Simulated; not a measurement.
In PBEsol in a plane-wave PAW code, InS in the orthorhombic phase (Pnnm; In on 4g, S on 4g) relaxes to a = 4.377 Å, b = 10.681 Å, c = 3.950 Å. In has 3 nearest neighbours from 2.52 Å (trigonal pyramidal); S has 3 nearest neighbours from 2.52 Å (trigonal pyramidal). Against the elements it lies at -0.53 eV/atom, with no fitted shifts.

The Kohn–Sham gap is 0.81 eV (indirect). HSE06 on the same cell gives 1.60 eV. Gap from PBEsol with spin–orbit coupling: 0.81 eV. Electrons at the band edge weigh 0.12, 0.42, 0.45 mₑ (principal values). The hole mass is 0.20, 0.33, 0.74 mₑ (principal values).

An equation-of-state fit gives a bulk modulus of 25.2 GPa. The elastic constants imply a Debye temperature near 228 K. Born charges are In +2.78, S -2.78 e. Bader charges are In +0.88, S -0.88 e.

Measured, for comparison: gap (eV) 2.09 [optical gap; room temperature; as given in Pallavi Kushwaha, Anuradha Patra, E. Anjali et al., Optical Materials (2013), arXiv:1309.7485] against 0.81 (0.81 with spin–orbit coupling); HSE06 1.60. The calculation is for a static lattice.

The first step of the workflow began from a Materials Project structure, measured or hypothetical; the Crystallography Open Database files this formula in space group No. 58, but the cells were not matched. Its standing as an ambient phase is unchecked. The PBEsol relaxation kept the symmetry of its start; its stability against distortions is not shown here. The references are the lowest solids computed at this level, not always the standard phases. Scalar-relativistic: spin–orbit coupling is off unless named, which matters more the heavier the elements.

Potentials: the later of the program's two PAW sets.
